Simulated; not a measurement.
### Question
AlNi (CsCl type, Pm-3m) is relaxed with LDA in a plane-wave PAW code. What lattice parameters of the conventional cell result?

### Answer
a = 2.832 Å.

Measured, for comparison: a (Å) 2.882 [static lattice; 0 K; as given in H. Levämäki, M. P. J. Punkkinen, K. Kokko et al., Physical Review B (2014), arXiv:1402.3671] against 2.832. The calculation is for a static lattice.

The LDA relaxation kept the symmetry of its start; of distortions, only those at the zone centre were tested. The run is not spin-polarised.

Potentials: the earlier of the program's two PAW sets. The files were generated under PBE; for other functionals the program regenerates the frozen cores, and for LDA and PBEsol the local potential too.
